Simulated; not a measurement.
Results of PBE0 (plane waves, PAW) for rock-salt SnTe (cubic form, which distorts at low temperature).

Settings: plane-wave cutoff 460 eV, 8×8×8 k mesh, Fermi–Dirac smearing 0.01 eV, scalar-relativistic PAW data made under PBE.

The cell is scaled about its equilibrium volume:

```json
[
 {"V (Å³/atom)": "30.577", "P (GPa)": "2.68", "direct gap at Γ (eV)": "7.259", "smallest gap on the k mesh (eV)": "0.503"},
 {"V (Å³/atom)": "31.236", "P (GPa)": "1.53", "direct gap at Γ (eV)": "7.146", "smallest gap on the k mesh (eV)": "0.587"},
 {"V (Å³/atom)": "32.186", "P (GPa)": "0.09", "direct gap at Γ (eV)": "6.987", "smallest gap on the k mesh (eV)": "0.700"},
 {"V (Å³/atom)": "32.991", "P (GPa)": "-0.97", "direct gap at Γ (eV)": "6.857", "smallest gap on the k mesh (eV)": "0.789"},
 {"V (Å³/atom)": "33.796", "P (GPa)": "-1.89", "direct gap at Γ (eV)": "6.730", "smallest gap on the k mesh (eV)": "0.872"}
]
```

The fundamental gap (0.71 eV at the equilibrium volume, on the SCF mesh) lies elsewhere than Γ–Γ.

Measured, for comparison: band gap 0.3 eV (4 K, no zero-point or thermal correction, bulk gap, ARPES or transport; rounded; as tabulated in Ando (2013), arXiv:1304.5693).

Note: symmetry holds this phase in the static calculation, where it need not be a minimum.

Spin–orbit coupling is not included; with these elements it can move the gap by several tenths of an eV or more.
